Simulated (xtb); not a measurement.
xtb input (GFN1-xTB):

```bash
xtb mol.xyz --gfn 1 --sp --chrg 1 --uhf 1
```
mol.xyz:
```
5

O      0.82448034    -0.71617835    -0.05253853
C     -0.34237428    -0.21782999     0.00514315
O     -0.61283652     1.00175597     0.05424341
H      1.56965726    -0.07432635    -0.05830396
H     -1.20856211    -0.90331471     0.01380597
```

Output:

```
-----------------------------------------------------------
     |                   =====================                   |
     |                           x T B                           |
     |                   =====================                   |
     |                         S. Grimme                         |
     |          Mulliken Center for Theoretical Chemistry        |
     |                    University of Bonn                     |
      -----------------------------------------------------------

   xtb is free software: you can redistribute it and/or modify it under
   the terms of the GNU Lesser General Public License as published by
   the Free Software Foundation, either version 3 of the License, or
   (at your option) any later version.

   xtb is distributed in the hope that it will be useful,
   but WITHOUT ANY WARRANTY; without even the implied warranty of
   MERCHANTABILITY or FITNESS FOR A PARTICULAR PURPOSE.  See the
   GNU Lesser General Public License for more details.

   Cite this work as:
   * C. Bannwarth, E. Caldeweyher, S. Ehlert, A. Hansen, P. Pracht,
     J. Seibert, S. Spicher, S. Grimme, WIREs Comput. Mol. Sci., 2020, 11,
     e01493. DOI: 10.1002/wcms.1493

   for GFN2-xTB:
   * C. Bannwarth, S. Ehlert and S. Grimme., J. Chem. Theory Comput., 2019,
     15, 1652-1671. DOI: 10.1021/acs.jctc.8b01176
   for GFN1-xTB:
   * S. Grimme, C. Bannwarth, P. Shushkov, J. Chem. Theory Comput., 2017,
     13, 1989-2009. DOI: 10.1021/acs.jctc.7b00118
   for GFN0-xTB:
   * P. Pracht, E. Caldeweyher, S. Ehlert, S. Grimme, ChemRxiv, 2019, preprint.
     DOI: 10.26434/chemrxiv.8326202.v1
   for GFN-FF:
   * S. Spicher and S. Grimme, Angew. Chem. Int. Ed., 2020, 59, 15665-15673.
     DOI: 10.1002/anie.202004239

   for ALPB and GBSA implicit solvation:
   * S. Ehlert, M. Stahn, S. Spicher, S. Grimme, J. Chem. Theory Comput.,
     2021, 17, 4250-4261. DOI: 10.1021/acs.jctc.1c00471

   for ddCOSMO and CPCM-X implicit solvation:
   * M. Stahn, S. Ehlert, S. Grimme, J. Phys. Chem. A,
     2023, XX, XXXX-XXXX. DOI: 10.1021/acs.jpca.3c04382

   for DFT-D4:
   * E. Caldeweyher, C. Bannwarth and S. Grimme, J. Chem. Phys., 2017,
     147, 034112. DOI: 10.1063/1.4993215
   * E. Caldeweyher, S. Ehlert, A. Hansen, H. Neugebauer, S. Spicher,
     C. Bannwarth and S. Grimme, J. Chem. Phys., 2019, 150, 154122.
     DOI: 10.1063/1.5090222
   * E. Caldeweyher, J.-M. Mewes, S. Ehlert and S. Grimme, Phys. Chem. Chem. Phys.
     2020, 22, 8499-8512. DOI: 10.1039/D0CP00502A

   for sTDA-xTB:
   * S. Grimme and C. Bannwarth, J. Chem. Phys., 2016, 145, 054103.
     DOI: 10.1063/1.4959605

   in the mass-spec context:
   * V. Asgeirsson, C. Bauer and S. Grimme, Chem. Sci., 2017, 8, 4879.
     DOI: 10.1039/c7sc00601b
   * J. Koopman and S. Grimme, ACS Omega 2019, 4, 12, 15120-15133.
     DOI: 10.1021/acsomega.9b02011

   for metadynamics refer to:
   * S. Grimme, J. Chem. Theory Comput., 2019, 155, 2847-2862
     DOI: 10.1021/acs.jctc.9b00143

   for SPH calculations refer to:
   * S. Spicher and S. Grimme, J. Chem. Theory Comput., 2021, 17, 1701-1714
     DOI: 10.1021/acs.jctc.0c01306

   for ONIOM refer to:
   * C. Plett, A. Katbashev, S. Ehlert, S. Grimme, M. Bursch,
     Phys. Chem. Chem. Phys., 2023, 25, 17860-17868. DOI: 10.1039/D3CP02178E

   for DIPRO refer to:
   * J. Kohn, N. Gildemeister, S. Grimme, D. Fazzi, A. Hansen,
     J. Chem. Phys., 2023, just accepted.

   for PTB refer to:
   * S. Grimme, M. Mueller, A. Hansen, J. Chem. Phys., 2023, 158, 124111.
     DOI: 10.1063/5.0137838

   with help from (in alphabetical order)
   P. Atkinson, C. Bannwarth, F. Bohle, G. Brandenburg, E. Caldeweyher
   M. Checinski, S. Dohm, S. Ehlert, S. Ehrlich, I. Gerasimov, C. Hölzer
   A. Katbashev, J. Kohn, J. Koopman, C. Lavigne, S. Lehtola, F. März, M. Müller,
   F. Musil, H. Neugebauer, J. Pisarek, C. Plett, P. Pracht, F. Pultar,
   J. Seibert, P. Shushkov, S. Spicher, M. Stahn, M. Steiner, T. Strunk,
   J. Stückrath, T. Rose, and J. Unsleber

   ID    Z sym.   atoms
    1    8 O      1, 3
    2    6 C      2
    3    1 H      4, 5

           -------------------------------------------------
          |                Calculation Setup                |
           -------------------------------------------------

           -------------------------------------------------
          |                 G F N 1 - x T B                 |
           -------------------------------------------------

        Reference                      10.1021/acs.jctc.7b00118
      * Hamiltonian:
        H0-scaling (s, p, d)           1.850000    2.250000    2.000000
        zeta-weighting                 0.000000
      * Dispersion:
        s8                             2.400000
        a1                             0.630000
        a2                             5.000000
        s9                             0.000000
      * Repulsion:
        kExp                           1.500000
        rExp                           1.000000
      * Coulomb:
        alpha                          2.000000
        third order                    atomic
        anisotropic                    false
      * Halogen bond correction:
        rad-scale                      1.300000
        damping                        0.440000

          ...................................................
          :                      SETUP                      :
          :.................................................:
          :  # basis functions                  16          :
          :  # atomic orbitals                  16          :
          :  # shells                           10          :
          :  # electrons                        17          :
          :  # halogen bonds                     0          :
          :  max. iterations                   250          :
          :  Hamiltonian                  GFN1-xTB          :
          :  restarted?                      false          :
          :  GBSA solvation                  false          :
          :  PC potential                    false          :
          :  electronic temp.          300.0000000     K    :
          :  accuracy                    1.0000000          :
          :  -> integral cutoff          0.2500000E+02      :
          :  -> integral neglect         0.1000000E-07      :
          :  -> SCF convergence          0.1000000E-05 Eh   :
          :  -> wf. convergence          0.2000000E-04 e    :
          :  Broyden damping             0.4000000          :
          :  net charge                          1          :
          :  unpaired electrons                  1          :
          ...................................................

 iter      E             dE          RMSdq      gap      omega  full diag
   1    -11.8335882 -0.118336E+02  0.734E+00    6.53       0.0  T
   2    -11.9242128 -0.906246E-01  0.521E+00    4.73       1.0  T
   3    -11.9996538 -0.754410E-01  0.260E+00    5.92       1.0  T
   4    -12.0048651 -0.521131E-02  0.703E-01    5.57       1.0  T
   5    -12.0074221 -0.255694E-02  0.661E-02    5.68       1.0  T
   6    -12.0074357 -0.136690E-04  0.142E-02    5.69       3.1  T
   7    -12.0074365 -0.736367E-06  0.425E-03    5.69      10.5  T
   8    -12.0074366 -0.119222E-06  0.137E-03    5.69      32.7  T
   9    -12.0074366 -0.102758E-07  0.208E-04    5.69     215.2  T
  10    -12.0074366 -0.200362E-09  0.123E-05    5.69    3648.9  T
  11    -12.0074366 -0.623501E-12  0.742E-08    5.69  100000.0  T

   *** convergence criteria satisfied after 11 iterations ***

         #    Occupation            Energy/Eh            Energy/eV
      -------------------------------------------------------------
         1        2.0000           -1.1722708             -31.8991
       ...           ...                  ...                  ...
         3        2.0000           -1.0387694             -28.2664
         4        2.0000           -0.9833484             -26.7583
         5        2.0000           -0.9762666             -26.5656
         6        2.0000           -0.9735670             -26.4921
         7        2.0000           -0.8847181             -24.0744
         8        2.0000           -0.8815959             -23.9894
         9        1.0000           -0.8308370             -22.6082 (HOMO)
        10                         -0.6216939             -16.9172 (LUMO)
        11                         -0.4375371             -11.9060
        12                         -0.4065014             -11.0615
        13                         -0.1139181              -3.0999
        14                         -0.0209045              -0.5688
       ...                                ...                  ...
        16                          0.2321897               6.3182
      -------------------------------------------------------------
                  HL-Gap            0.2091431 Eh            5.6911 eV
             Fermi-level           -0.7912323 Eh          -21.5305 eV

 SCC (total)                   0 d,  0 h,  0 min,  0.006 sec
 SCC setup                      ...        0 min,  0.000 sec (  2.828%)
 Dispersion                     ...        0 min,  0.000 sec (  1.167%)
 classical contributions        ...        0 min,  0.000 sec (  0.622%)
 integral evaluation            ...        0 min,  0.001 sec ( 19.989%)
 iterations                     ...        0 min,  0.002 sec ( 40.710%)
 molecular gradient             ...        0 min,  0.002 sec ( 29.379%)
 printout                       ...        0 min,  0.000 sec (  4.836%)

         :::::::::::::::::::::::::::::::::::::::::::::::::::::
         ::                     SUMMARY                     ::
         :::::::::::::::::::::::::::::::::::::::::::::::::::::
         :: total energy             -11.924967030011 Eh    ::
         :: gradient norm              0.141373878240 Eh/a0 ::
         :: HOMO-LUMO gap              5.691073095302 eV    ::
         ::.................................................::
         :: SCC energy               -12.007436604568 Eh    ::
         :: -> electrostatic           0.213491911947 Eh    ::
         :: repulsion energy           0.083172370266 Eh    ::
         :: dispersion energy         -0.000702795709 Eh    ::
         :: halogen bond corr.         0.000000000000 Eh    ::
         :: add. restraining           0.000000000000 Eh    ::
         :: total charge               1.000000000000 e     ::
         :::::::::::::::::::::::::::::::::::::::::::::::::::::

           -------------------------------------------------
          |                Property Printout                |
           -------------------------------------------------

    * Orbital Energies and Occupations

         #    Occupation            Energy/Eh            Energy/eV
      -------------------------------------------------------------
         1        2.0000           -1.1722708             -31.8991
         2        2.0000           -1.1543299             -31.4109
         3        2.0000           -1.0387694             -28.2664
         4        2.0000           -0.9833484             -26.7583
         5        2.0000           -0.9762666             -26.5656
         6        2.0000           -0.9735670             -26.4921
         7        2.0000           -0.8847181             -24.0744
         8        2.0000           -0.8815959             -23.9894
         9        1.0000           -0.8308370             -22.6082 (HOMO)
        10                         -0.6216939             -16.9172 (LUMO)
        11                         -0.4375371             -11.9060
        12                         -0.4065014             -11.0615
        13                         -0.1139181              -3.0999
        14                         -0.0209045              -0.5688
        15                          0.0807738               2.1980
Note: The following floating-point exceptions are signalling: IEEE_DENORMAL
normal termination of xtb
        16                          0.2321897               6.3182
      -------------------------------------------------------------
                  HL-Gap            0.2091431 Eh            5.6911 eV
             Fermi-level           -0.7912323 Eh          -21.5305 eV

  Mulliken/CM5 charges         n(s)   n(p)   n(d)
     1O    -0.33613 -0.53674   1.669  4.667  0.000
     2C     0.66313  0.67545   0.973  2.364  0.000
     3O    -0.16669 -0.21696   1.753  4.414  0.000
     4H     0.50299  0.67114   0.497  0.000  0.000
     5H     0.33671  0.40712   0.663  0.000  0.000

Wiberg/Mayer (AO) data.
largest (>0.10) Wiberg bond orders for each atom

 ---------------------------------------------------------------------------
     #   Z sym  total        # sym  WBO       # sym  WBO       # sym  WBO
 ---------------------------------------------------------------------------
     1   8 O    2.301 --     2 C    1.386     4 H    0.718     3 O    0.182
     2   6 C    3.798 --     3 O    1.753     1 O    1.386     5 H    0.659
     3   8 O    2.118 --     2 C    1.753     1 O    0.182     5 H    0.161
     4   1 H    0.750 --     1 O    0.718
     5   1 H    0.845 --     2 C    0.659     3 O    0.161
 ---------------------------------------------------------------------------

Topologies differ in total number of bonds
Writing topology from bond orders to xtbtopo.mol

 dipole moment from electron density (au)
     X       Y       Z
   0.0085  -0.8025  -0.0263  total (Debye):    2.041

           -------------------------------------------------
          | TOTAL ENERGY              -11.924967030011 Eh   |
          | GRADIENT NORM               0.141373878240 Eh/α |
          | HOMO-LUMO GAP               5.691073095302 eV   |
           -------------------------------------------------

------------------------------------------------------------------------
------------------------------------------------------------------------
 total:
 SCF:
```
